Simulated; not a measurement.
**B₂H₂ (singlet): B2PLYP, RKS PBE0 over a scan of the distance B1–B2, 6-31G**

How well do these functionals follow the top wave-function level for B₂H₂ (singlet) over a scan of the distance B1–B2?

The runs use an electronic-structure code, Gaussian basis; 6-31G, all electrons in the functionals, frozen cores in the correlation of double hybrids and RPA.

The runs, in order: B2PLYP, RKS PBE0, at 1.394 Å; 1.612 Å; 1.762 Å; 1.925 Å; 2.202 Å; 2.425 Å; 2.782 Å; 3.317 Å; 3.806 Å; 4.773 Å; 6.066 Å.

## 1. What is computed

The geometry derives from a PBE0/def2-TZVP stationary point (not a proven minimum). One bond is set to the value named and the two fragments are kept rigid.

4 atoms, charge 0, spin multiplicity 1.

Atoms are counted from 1 here; the program's logs count them from 0.

Bond lengths: B1–B2 1.762 Å, B1–H3 1.199 Å, B1–H4 1.199 Å. Angles: B2–B1–H3 121.3°, B2–B1–H4 121.3°, H3–B1–H4 117.3°.

No dispersion term is added.

The geometry shown and the zero of energy belong to the point 1.762 Å. The yardstick, FCI, and other wave-function levels (R restricted, U unrestricted, valence and pair active spaces) come from earlier runs.

## 2. B2PLYP, 1.394 Å

Input file in.yaml:

```yaml
crystal:
  periodic: [false, false, false]
  atoms:
    - {symbol: B, position_ang: [0.000000, 0.000000, 0.584381]}
    - {symbol: B, position_ang: [0.000000, 0.000000, -0.809619]}
    - {symbol: H, position_ang: [0.000000, 1.023985, 1.207937]}
    - {symbol: H, position_ang: [0.000000, -1.023985, 1.207937]}
basis:
  gaussian: {orbitals: 6-31G}
magnetization: {spin_polarized: true, initial_magnetization: 0}
hamiltonian: {xc: {name: B2PLYP}}
correlation: {electrons: outside_noble_gas}
```

Run with:

```bash
$ dft run in.yaml --threads 1 --pin off --events-out ev --progress --plain --max-ram 4096MiB --backend cpu
```

Standard output:

```text
Functional definition: B2PLYP
  name "B2PLYP"
  cite "Grimme, J. Chem. Phys. 124, 034108 (2006) doi:10.1063/1.2148954"
  cite "Becke, Phys. Rev. A 38, 3098 (1988) doi:10.1103/PhysRevA.38.3098"
  cite "Lee, Yang & Parr, Phys. Rev. B 37, 785 (1988) doi:10.1103/PhysRevB.37.785"
  parameter a = 0.53
  parameter c = 0.27
  exchange = (1 - a)*b88_x + a*exact_x
  correlation = (1 - c)*lyp_c + c*(mp2_os + mp2_ss)
316 factors; integrals over basis functions are off by at most 2.6e-4 eV
mean field evaluation 1: about -1370.5995 eV, gradient 2.0e1 eV
mean field evaluation 2: about -1370.6025 eV, gradient 2.0e1 eV
mean field evaluation 4: about -1373.6919 eV, gradient 2.1e0 eV
mean field evaluation 8: about -1373.7615 eV, gradient 4.7e-2 eV
mean field evaluation 16: about -1373.7615 eV, gradient 1.8e-6 eV
mean field evaluation 32: about -1375.6850 eV, gradient 4.6e-3 eV
mean field evaluation 64: about -1375.6850 eV, gradient 1.3e-4 eV
mean field evaluation 96: about -1375.6850 eV, gradient 1.6e-6 eV
mean field -1375.68503019 eV, -50.5554923868 hartree, gradient 1.6e-6 eV, S^2 1.003513; 9 other end points of the search recorded, 0 dependent functions left out
2 core orbitals not correlated: weight in the atoms' cores, before any rotation towards them, 1.000 or more for the frozen orbitals, at most 0.000 for the correlated occupied ones
reference -1375.68514681 eV, -50.5554966724 hartree; 4, 4 occupied and 16, 16 virtual orbitals, 316 factors
second order -2.74522523 eV of doubles, -0.00000000 eV of singles
Total energy: -1376.42635762 eV, -50.5827356673 hartree
```

Run time: 1.6 s. Hardware: 1 thread of AMD EPYC 7R13, shared host.

From the report: ⟨S²⟩ of the determinant 1.004 (pure singlet: 0.00). The determinant is far from a pure spin state, so its energy mixes those of several spin states (harmless only where they are near-degenerate, as at dissociation).

## 3. B2PLYP, 1.612 Å

Input file in.yaml:

```yaml
crystal:
  periodic: [false, false, false]
  atoms:
    - {symbol: B, position_ang: [0.000000, 0.000000, 0.684085]}
    - {symbol: B, position_ang: [0.000000, 0.000000, -0.927915]}
    - {symbol: H, position_ang: [0.000000, 1.023985, 1.307641]}
    - {symbol: H, position_ang: [0.000000, -1.023985, 1.307641]}
basis:
  gaussian: {orbitals: 6-31G}
magnetization: {spin_polarized: true, initial_magnetization: 0}
hamiltonian: {xc: {name: B2PLYP}}
correlation: {electrons: outside_noble_gas}
```

The command is unchanged.

Standard output, shortened:

```text
Functional definition: B2PLYP
  name "B2PLYP"
  cite "Grimme, J. Chem. Phys. 124, 034108 (2006) doi:10.1063/1.2148954"
  cite "Becke, Phys. Rev. A 38, 3098 (1988) doi:10.1103/PhysRevA.38.3098"
  cite "Lee, Yang & Parr, Phys. Rev. B 37, 785 (1988) doi:10.1103/PhysRevB.37.785"
[...]
316 factors; integrals over basis functions are off by at most 2.6e-4 eV
[...]
mean field -1376.44215606 eV, -50.5833162492 hartree, gradient 2.9e-6 eV, S^2 0.913101; 10 other end points of the search recorded, 0 dependent functions left out
2 core orbitals not correlated: weight in the atoms' cores, before any rotation towards them, 1.000 or more for the frozen orbitals, at most 0.000 for the correlated occupied ones
reference -1376.44227677 eV, -50.5833206854 hartree; 4, 4 occupied and 16, 16 virtual orbitals, 316 factors
second order -2.66370296 eV of doubles, -0.00000000 eV of singles
Total energy: -1377.16147657 eV, -50.6097507905 hartree
```

It took 1.5 s on 1 thread of AMD EPYC 7R13, shared host.

From the report: ⟨S²⟩ of the determinant 0.913 (pure singlet: 0.00). The determinant is far from a pure spin state, so its energy mixes those of several spin states (harmless only where they are near-degenerate, as at dissociation).

## 4. B2PLYP, 1.762 Å

Input file in.yaml:

```yaml
crystal:
  periodic: [false, false, false]
  atoms:
    - {symbol: B, position_ang: [0.000000, 0.000000, 0.752901]}
    - {symbol: B, position_ang: [0.000000, 0.000000, -1.009563]}
    - {symbol: H, position_ang: [0.000000, 1.023985, 1.376457]}
    - {symbol: H, position_ang: [0.000000, -1.023985, 1.376457]}
basis:
  gaussian: {orbitals: 6-31G}
magnetization: {spin_polarized: true, initial_magnetization: 0}
hamiltonian: {xc: {name: B2PLYP}}
correlation: {electrons: outside_noble_gas}
```

Same command.

Standard output, shortened:

```text
Functional definition: B2PLYP
  name "B2PLYP"
  cite "Grimme, J. Chem. Phys. 124, 034108 (2006) doi:10.1063/1.2148954"
  cite "Becke, Phys. Rev. A 38, 3098 (1988) doi:10.1103/PhysRevA.38.3098"
  cite "Lee, Yang & Parr, Phys. Rev. B 37, 785 (1988) doi:10.1103/PhysRevB.37.785"
[...]
316 factors; integrals over basis functions are off by at most 2.6e-4 eV
[...]
mean field -1376.41688750 eV, -50.5823876469 hartree, gradient 1.8e-6 eV, S^2 0.810680; 10 other end points of the search recorded, 0 dependent functions left out
2 core orbitals not correlated: weight in the atoms' cores, before any rotation towards them, 1.000 or more for the frozen orbitals, at most 0.000 for the correlated occupied ones
reference -1376.41701107 eV, -50.5823921879 hartree; 4, 4 occupied and 16, 16 virtual orbitals, 316 factors
second order -2.63538895 eV of doubles, -0.00000000 eV of singles
Total energy: -1377.12856609 eV, -50.6085413525 hartree
```

Wall time 1.4 s (1 thread of AMD EPYC 7R13, shared host).

From the report: ⟨S²⟩ of the determinant 0.811 (pure singlet: 0.00). The determinant is far from a pure spin state, so its energy mixes those of several spin states (harmless only where they are near-degenerate, as at dissociation).

## 5. B2PLYP, 1.925 Å

Input file in.yaml:

```yaml
crystal:
  periodic: [false, false, false]
  atoms:
    - {symbol: B, position_ang: [0.000000, 0.000000, 0.827238]}
    - {symbol: B, position_ang: [0.000000, 0.000000, -1.097762]}
    - {symbol: H, position_ang: [0.000000, 1.023985, 1.450794]}
    - {symbol: H, position_ang: [0.000000, -1.023985, 1.450794]}
basis:
  gaussian: {orbitals: 6-31G}
magnetization: {spin_polarized: true, initial_magnetization: 0}
hamiltonian: {xc: {name: B2PLYP}}
correlation: {electrons: outside_noble_gas}
```

The command is unchanged.

Standard output, shortened:

```text
Functional definition: B2PLYP
  name "B2PLYP"
  cite "Grimme, J. Chem. Phys. 124, 034108 (2006) doi:10.1063/1.2148954"
  cite "Becke, Phys. Rev. A 38, 3098 (1988) doi:10.1103/PhysRevA.38.3098"
  cite "Lee, Yang & Parr, Phys. Rev. B 37, 785 (1988) doi:10.1103/PhysRevB.37.785"
[...]
316 factors; integrals over basis functions are off by at most 2.6e-4 eV
[...]
mean field -1376.12761553 eV, -50.5717570978 hartree, gradient 2.3e-6 eV, S^2 0.683797; 8 other end points of the search recorded, 0 dependent functions left out
2 core orbitals not correlated: weight in the atoms' cores, before any rotation towards them, 1.000 or more for the frozen orbitals, at most 0.000 for the correlated occupied ones
reference -1376.12774163 eV, -50.5717617320 hartree; 4, 4 occupied and 16, 16 virtual orbitals, 316 factors
second order -2.66768593 eV of doubles, -0.00000000 eV of singles
Total energy: -1376.84801683 eV, -50.5982313574 hartree
```

Run time: 1.1 s. Hardware: 1 thread of AMD EPYC 7R13, shared host.

From the report: ⟨S²⟩ of the determinant 0.684 (pure singlet: 0.00). The determinant is far from a pure spin state, so its energy mixes those of several spin states (harmless only where they are near-degenerate, as at dissociation).

From 1.762 Å: +0.281 eV.

## 6. B2PLYP, 2.202 Å

Input file in.yaml:

```yaml
crystal:
  periodic: [false, false, false]
  atoms:
    - {symbol: B, position_ang: [0.000000, 0.000000, 0.953927]}
    - {symbol: B, position_ang: [0.000000, 0.000000, -1.248073]}
    - {symbol: H, position_ang: [0.000000, 1.023985, 1.577483]}
    - {symbol: H, position_ang: [0.000000, -1.023985, 1.577483]}
basis:
  gaussian: {orbitals: 6-31G}
magnetization: {spin_polarized: true, initial_magnetization: 0}
hamiltonian: {xc: {name: B2PLYP}}
correlation: {electrons: outside_noble_gas}
```

Same command.

Standard output, shortened:

```text
Functional definition: B2PLYP
  name "B2PLYP"
  cite "Grimme, J. Chem. Phys. 124, 034108 (2006) doi:10.1063/1.2148954"
  cite "Becke, Phys. Rev. A 38, 3098 (1988) doi:10.1103/PhysRevA.38.3098"
  cite "Lee, Yang & Parr, Phys. Rev. B 37, 785 (1988) doi:10.1103/PhysRevB.37.785"
[...]
316 factors; integrals over basis functions are off by at most 2.7e-4 eV
[...]
mean field -1375.42847357 eV, -50.5460641049 hartree, gradient 8.1e-7 eV, S^2 0.460998; 9 other end points of the search recorded, 0 dependent functions left out
2 core orbitals not correlated: weight in the atoms' cores, before any rotation towards them, 1.000 or more for the frozen orbitals, at most 0.000 for the correlated occupied ones
reference -1375.42860096 eV, -50.5460687864 hartree; 4, 4 occupied and 16, 16 virtual orbitals, 316 factors
second order -2.84376648 eV of doubles, -0.00000000 eV of singles
Total energy: -1376.19641791 eV, -50.5742855388 hartree
```

Run time: 1.5 s. Hardware: 1 thread of AMD EPYC 7R13, shared host.

From the report: ⟨S²⟩ of the determinant 0.461 (pure singlet: 0.00).

From 1.762 Å: +0.932 eV.

## 7. B2PLYP, 2.425 Å

Input file in.yaml:

```yaml
crystal:
  periodic: [false, false, false]
  atoms:
    - {symbol: B, position_ang: [0.000000, 0.000000, 1.055918]}
    - {symbol: B, position_ang: [0.000000, 0.000000, -1.369082]}
    - {symbol: H, position_ang: [0.000000, 1.023985, 1.679474]}
    - {symbol: H, position_ang: [0.000000, -1.023985, 1.679474]}
basis:
  gaussian: {orbitals: 6-31G}
magnetization: {spin_polarized: true, initial_magnetization: 0}
hamiltonian: {xc: {name: B2PLYP}}
correlation: {electrons: outside_noble_gas}
```

Launched as before.

Standard output, shortened:

```text
Functional definition: B2PLYP
  name "B2PLYP"
  cite "Grimme, J. Chem. Phys. 124, 034108 (2006) doi:10.1063/1.2148954"
  cite "Becke, Phys. Rev. A 38, 3098 (1988) doi:10.1103/PhysRevA.38.3098"
  cite "Lee, Yang & Parr, Phys. Rev. B 37, 785 (1988) doi:10.1103/PhysRevB.37.785"
[...]
316 factors; integrals over basis functions are off by at most 2.7e-4 eV
[...]
mean field -1374.83877388 eV, -50.5243930408 hartree, gradient 4.3e-6 eV, S^2 0.309767; 9 other end points of the search recorded, 0 dependent functions left out
2 core orbitals not correlated: weight in the atoms' cores, before any rotation towards them, 1.000 or more for the frozen orbitals, at most 0.000 for the correlated occupied ones
reference -1374.83890082 eV, -50.5243977060 hartree; 4, 4 occupied and 16, 16 virtual orbitals, 316 factors
second order -3.05462824 eV of doubles, -0.00000000 eV of singles
Total energy: -1375.66365045 eV, -50.5547066956 hartree
```

Wall time 1.4 s (1 thread of AMD EPYC 7R13, shared host).

From the report: ⟨S²⟩ of the determinant 0.310 (pure singlet: 0.00).

From 1.762 Å: +1.465 eV.

## 8. B2PLYP, 2.782 Å

Input file in.yaml:

```yaml
crystal:
  periodic: [false, false, false]
  atoms:
    - {symbol: B, position_ang: [0.000000, 0.000000, 1.219195]}
    - {symbol: B, position_ang: [0.000000, 0.000000, -1.562805]}
    - {symbol: H, position_ang: [0.000000, 1.023985, 1.842751]}
    - {symbol: H, position_ang: [0.000000, -1.023985, 1.842751]}
basis:
  gaussian: {orbitals: 6-31G}
magnetization: {spin_polarized: true, initial_magnetization: 0}
hamiltonian: {xc: {name: B2PLYP}}
correlation: {electrons: outside_noble_gas}
```

The command is unchanged.

Standard output, shortened:

```text
Functional definition: B2PLYP
  name "B2PLYP"
  cite "Grimme, J. Chem. Phys. 124, 034108 (2006) doi:10.1063/1.2148954"
  cite "Becke, Phys. Rev. A 38, 3098 (1988) doi:10.1103/PhysRevA.38.3098"
  cite "Lee, Yang & Parr, Phys. Rev. B 37, 785 (1988) doi:10.1103/PhysRevB.37.785"
[...]
316 factors; integrals over basis functions are off by at most 2.7e-4 eV
[...]
mean field -1373.98550909 eV, -50.4930361381 hartree, gradient 2.1e-6 eV, S^2 0.308157; 12 other end points of the search recorded, 0 dependent functions left out
2 core orbitals not correlated: weight in the atoms' cores, before any rotation towards them, 1.000 or more for the frozen orbitals, at most 0.000 for the correlated occupied ones
reference -1373.98563422 eV, -50.4930407365 hartree; 4, 4 occupied and 16, 16 virtual orbitals, 316 factors
second order -2.99109140 eV of doubles, -0.00000000 eV of singles
Total energy: -1374.79322890 eV, -50.5227192936 hartree
```

Wall time 2.8 s (1 thread of AMD EPYC 7R13, shared host).

From the report: ⟨S²⟩ of the determinant 0.308 (pure singlet: 0.00).

From 1.762 Å: +2.335 eV.

## 9. B2PLYP, 3.317 Å

Input file in.yaml:

```yaml
crystal:
  periodic: [false, false, false]
  atoms:
    - {symbol: B, position_ang: [0.000000, 0.000000, 1.463882]}
    - {symbol: B, position_ang: [0.000000, 0.000000, -1.853118]}
    - {symbol: H, position_ang: [0.000000, 1.023985, 2.087438]}
    - {symbol: H, position_ang: [0.000000, -1.023985, 2.087438]}
basis:
  gaussian: {orbitals: 6-31G}
magnetization: {spin_polarized: true, initial_magnetization: 0}
hamiltonian: {xc: {name: B2PLYP}}
correlation: {electrons: outside_noble_gas}
```

Same command.

Standard output, shortened:

```text
Functional definition: B2PLYP
  name "B2PLYP"
  cite "Grimme, J. Chem. Phys. 124, 034108 (2006) doi:10.1063/1.2148954"
  cite "Becke, Phys. Rev. A 38, 3098 (1988) doi:10.1103/PhysRevA.38.3098"
  cite "Lee, Yang & Parr, Phys. Rev. B 37, 785 (1988) doi:10.1103/PhysRevB.37.785"
[...]
316 factors; integrals over basis functions are off by at most 2.7e-4 eV
[...]
mean field -1373.50537155 eV, -50.4753914091 hartree, gradient 9.5e-6 eV, S^2 0.793770; 14 other end points of the search recorded, 0 dependent functions left out
2 core orbitals not correlated: weight in the atoms' cores, before any rotation towards them, 1.000 or more for the frozen orbitals, at most 0.000 for the correlated occupied ones
reference -1373.50550197 eV, -50.4753962019 hartree; 4, 4 occupied and 16, 16 virtual orbitals, 316 factors
second order -2.35465254 eV of doubles, -0.00000000 eV of singles
Total energy: -1374.14125815 eV, -50.4987598107 hartree
```

Wall time 2.5 s (1 thread of AMD EPYC 7R13, shared host).

From the report: ⟨S²⟩ of the determinant 0.794 (pure singlet: 0.00). The determinant is far from a pure spin state, so its energy mixes those of several spin states (harmless only where they are near-degenerate, as at dissociation).

From 1.762 Å: +2.987 eV.

## 10. B2PLYP, 3.806 Å

Input file in.yaml:

```yaml
crystal:
  periodic: [false, false, false]
  atoms:
    - {symbol: B, position_ang: [0.000000, 0.000000, 1.687531]}
    - {symbol: B, position_ang: [0.000000, 0.000000, -2.118469]}
    - {symbol: H, position_ang: [0.000000, 1.023985, 2.311087]}
    - {symbol: H, position_ang: [0.000000, -1.023985, 2.311087]}
basis:
  gaussian: {orbitals: 6-31G}
magnetization: {spin_polarized: true, initial_magnetization: 0}
hamiltonian: {xc: {name: B2PLYP}}
correlation: {electrons: outside_noble_gas}
```

Same command.

Standard output, shortened:

```text
Functional definition: B2PLYP
  name "B2PLYP"
  cite "Grimme, J. Chem. Phys. 124, 034108 (2006) doi:10.1063/1.2148954"
  cite "Becke, Phys. Rev. A 38, 3098 (1988) doi:10.1103/PhysRevA.38.3098"
  cite "Lee, Yang & Parr, Phys. Rev. B 37, 785 (1988) doi:10.1103/PhysRevB.37.785"
[...]
316 factors; integrals over basis functions are off by at most 2.7e-4 eV
[...]
mean field -1373.38076501 eV, -50.4708122032 hartree, gradient 1.4e-9 eV, S^2 0.935968; 12 other end points of the search recorded, 0 dependent functions left out
2 core orbitals not correlated: weight in the atoms' cores, before any rotation towards them, 1.000 or more for the frozen orbitals, at most 0.000 for the correlated occupied ones
reference -1373.38090034 eV, -50.4708171764 hartree; 4, 4 occupied and 16, 16 virtual orbitals, 316 factors
second order -2.22308852 eV of doubles, -0.00000000 eV of singles
Total energy: -1373.98113424 eV, -50.4928753654 hartree
```

Run time: 2.6 s. Hardware: 1 thread of AMD EPYC 7R13, shared host.

From the report: ⟨S²⟩ of the determinant 0.936 (pure singlet: 0.00). The determinant is far from a pure spin state, so its energy mixes those of several spin states (harmless only where they are near-degenerate, as at dissociation).

From 1.762 Å: +3.147 eV.

## 11. B2PLYP, 4.773 Å

Input file in.yaml:

```yaml
crystal:
  periodic: [false, false, false]
  atoms:
    - {symbol: B, position_ang: [0.000000, 0.000000, 2.129797]}
    - {symbol: B, position_ang: [0.000000, 0.000000, -2.643203]}
    - {symbol: H, position_ang: [0.000000, 1.023985, 2.753353]}
    - {symbol: H, position_ang: [0.000000, -1.023985, 2.753353]}
basis:
  gaussian: {orbitals: 6-31G}
magnetization: {spin_polarized: true, initial_magnetization: 0}
hamiltonian: {xc: {name: B2PLYP}}
correlation: {electrons: outside_noble_gas}
```

Same command.

Standard output, shortened:

```text
Functional definition: B2PLYP
  name "B2PLYP"
  cite "Grimme, J. Chem. Phys. 124, 034108 (2006) doi:10.1063/1.2148954"
  cite "Becke, Phys. Rev. A 38, 3098 (1988) doi:10.1103/PhysRevA.38.3098"
  cite "Lee, Yang & Parr, Phys. Rev. B 37, 785 (1988) doi:10.1103/PhysRevB.37.785"
[...]
316 factors; integrals over basis functions are off by at most 2.7e-4 eV
[...]
mean field -1373.31938059 eV, -50.4685563673 hartree, gradient 6.5e-10 eV, S^2 1.001041; 8 other end points of the search recorded, 0 dependent functions left out
2 core orbitals not correlated: weight in the atoms' cores, before any rotation towards them, 1.000 or more for the frozen orbitals, at most 0.000 for the correlated occupied ones
reference -1373.31952504 eV, -50.4685616757 hartree; 4, 4 occupied and 16, 16 virtual orbitals, 316 factors
second order -2.17021663 eV of doubles, -0.00000000 eV of singles
Total energy: -1373.90548353 eV, -50.4900952531 hartree
```

Wall time 4.9 s (1 thread of AMD EPYC 7R13, shared host).

From the report: ⟨S²⟩ of the determinant 1.001 (pure singlet: 0.00). The determinant is far from a pure spin state, so its energy mixes those of several spin states (harmless only where they are near-degenerate, as at dissociation).

From 1.762 Å: +3.223 eV.

## 12. B2PLYP, 6.066 Å

Input file in.yaml:

```yaml
crystal:
  periodic: [false, false, false]
  atoms:
    - {symbol: B, position_ang: [0.000000, 0.000000, 1.204722]}
    - {symbol: B, position_ang: [0.000000, 0.000000, -4.861278]}
    - {symbol: H, position_ang: [0.000000, 1.023985, 1.828278]}
    - {symbol: H, position_ang: [0.000000, -1.023985, 1.828278]}
basis:
  gaussian: {orbitals: 6-31G}
magnetization: {spin_polarized: true, initial_magnetization: 0}
hamiltonian: {xc: {name: B2PLYP}}
correlation: {electrons: outside_noble_gas}
```

The command is unchanged.

Standard output, shortened:

```text
Functional definition: B2PLYP
  name "B2PLYP"
  cite "Grimme, J. Chem. Phys. 124, 034108 (2006) doi:10.1063/1.2148954"
  cite "Becke, Phys. Rev. A 38, 3098 (1988) doi:10.1103/PhysRevA.38.3098"
  cite "Lee, Yang & Parr, Phys. Rev. B 37, 785 (1988) doi:10.1103/PhysRevB.37.785"
[...]
316 factors; integrals over basis functions are off by at most 2.7e-4 eV
[...]
mean field -1373.31140237 eV, -50.4682631732 hartree, gradient 1.0e-10 eV, S^2 1.001029; 9 other end points of the search recorded, 0 dependent functions left out
2 core orbitals not correlated: weight in the atoms' cores, before any rotation towards them, 1.000 or more for the frozen orbitals, at most 0.000 for the correlated occupied ones
reference -1373.31156247 eV, -50.4682690569 hartree; 4, 4 occupied and 16, 16 virtual orbitals, 316 factors
second order -2.16679907 eV of doubles, -0.00000000 eV of singles
Total energy: -1373.89659822 eV, -50.4897687241 hartree
```

Run time: 5 s. Hardware: 1 thread of AMD EPYC 7R13, shared host.

From the report: ⟨S²⟩ of the determinant 1.001 (pure singlet: 0.00). The determinant is far from a pure spin state, so its energy mixes those of several spin states (harmless only where they are near-degenerate, as at dissociation).

From 1.762 Å: +3.232 eV.

## 13. RKS PBE0, 1.394 Å

Input file in.yaml:

```yaml
crystal:
  periodic: [false, false, false]
  atoms:
    - {symbol: B, position_ang: [0.000000, 0.000000, 0.584381]}
    - {symbol: B, position_ang: [0.000000, 0.000000, -0.809619]}
    - {symbol: H, position_ang: [0.000000, 1.023985, 1.207937]}
    - {symbol: H, position_ang: [0.000000, -1.023985, 1.207937]}
basis:
  gaussian: {orbitals: 6-31G}
hamiltonian: {xc: {name: PBE0}}
```

The command is unchanged.

Standard output, shortened:

```text
Functional definition: PBE0
  name "PBE0"
  cite "Adamo & Barone, J. Chem. Phys. 110, 6158 (1999) doi:10.1063/1.478522"
  cite "Perdew, Burke & Ernzerhof, Phys. Rev. Lett. 77, 3865 (1996) doi:10.1103/PhysRevLett.77.3865"
  parent pbe
[...]
316 factors; integrals over basis functions are off by at most 2.6e-4 eV
[...]
mean field -1375.37834710 eV, -50.5442219909 hartree, gradient 1.5e-5 eV, S^2 0.000000; 6 other end points of the search recorded, 0 dependent functions left out
reference -1375.37836338 eV, -50.5442225891 hartree; 6, 6 occupied and 16, 16 virtual orbitals, 316 factors
Total energy: -1375.37836338 eV, -50.5442225891 hartree
```

Run time: 0.6 s. Hardware: 1 thread of AMD EPYC 7R13, shared host.

(Part 1 of 2 ends here.)
